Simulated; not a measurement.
P (black phosphorus, Cmce) is relaxed with plane-wave PAW r²SCAN. What lattice parameters of the conventional cell result?

a = 3.300 Å, b = 11.017 Å, c = 4.557 Å.

Give the free coordinates with the occupied sites.

In one choice of origin and axes:

```json
[
 {"atom": "P", "site": "8f", "symmetry": "m..", "x": "0.0000", "y": "0.4046", "z": "0.4115"}
]
```

Is it a metal or does it have a gap at this level?

A gap of 0.25 eV, direct.

Measured, for comparison: gap (eV) 0.35 [temperature not stated; as given in arXiv:1807.05623] against 0.25. The calculation is for a static lattice.

Symmetry was held in the r²SCAN relaxation. A crystal of weakly bound layers computed without a dispersion correction: the cell and the soft elastic constants depend strongly on that.

Potentials: the later of the program's two PAW sets.
